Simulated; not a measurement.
# ScRu: computed property card

ScRu:
```
CELL_PARAMETERS angstrom
      3.21063     0.00000     0.00000
      0.00000     3.21063     0.00000
      0.00000     0.00000     3.21063
ATOMIC_POSITIONS crystal
  Sc 0.50000 0.50000 0.50000
  Ru 0.00000 0.00000 0.00000
```

Space group Pm-3m (No. 221), CsCl type; conventional cell a = b = c = 3.2106 Å, α = β = γ = 90.00°.

Method: plane-wave PAW PBE. Geometry: relaxed at this level of theory. Other levels are named where they apply.

**Cell and energy**

```yaml
volume_per_atom: 16.55 Å³
density: 7.33 g/cm³
Formation energy from the elements (no fitted shifts): -512 meV/atom
```

**Electronic structure**

```yaml
electronic_character: metallic (no gap)
Density of states at the Fermi level: 0.93 states/eV per atom (mean over ±0.08 eV)
```

**Mechanics**

```yaml
Bulk modulus (Birch–Murnaghan fit): 141 GPa
Pressure derivative B′: 4.1
```

Measured values beside these (the calculation is for a static lattice, so differences also hold thermal and zero-point effects unless the basis says static lattice):

```tsv
quantity	measured	PBE	basis and source
ΔH_f (eV/atom)	-0.46	-0.51	room temperature; 298 K; as given in Amanda Wang, Ryan Kingsbury, Matthew McDermott et al., Scientific Reports (2021), doi:10.1038/s41598-021-94550-5
```

The workflow started from an entry of the Crystallography Open Database (COD). Its standing as an ambient phase is unchecked. The cell was relaxed with PBE under the symmetry of its start; its stability against distortions is not shown here. The run is not spin-polarised. The references are the lowest solids computed at this level, not always the standard phases. Scalar-relativistic: spin–orbit coupling is off unless named, which matters more the heavier the elements.

Potentials: the later of the program's two PAW sets.
